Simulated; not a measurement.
According to the unnamed program at the r²SCAN+D4 level (PAW), Eu in the bcc (W type) structure (Im-3m) relaxes to a = 4.426 Å.

Electronic character: metallic (no gap). The magnetic state found is ferromagnetic. The net moment is 7.85 μB per atom.

An equation-of-state fit gives a bulk modulus of 146 kbar. The relaxed-ion elastic constants in GPa are C11 = 17.7, C12 = 12.9, C44 = 13.0. The elastic constants imply a Debye temperature near 102 K.

Measured, for comparison: B₀ (GPa) 10.9 [room temperature; as given in arXiv:1012.3782] against 14.6. The calculation is for a static lattice.

The r²SCAN+D4 relaxation kept the symmetry of its start. The final state is ferromagnetic, chosen from 3 collinear starts compared on coarse meshes (ties went to the first, and starts can fall back to one state), not a proven ground state. Textbook magnetic order: helical. The 4f shell is in the valence, and the state reached may lie above the lowest one. Other orbital occupations within this spin state were not tried. No Hubbard U is applied. The pairwise dispersion correction was not fitted to metals. As this level gives no gap, shear constants depend on the k-mesh and smearing (Fermi–Dirac, 0.1 eV here). Spin–orbit coupling is left out wherever it is not named.

Potentials: the later of the program's two PAW sets.
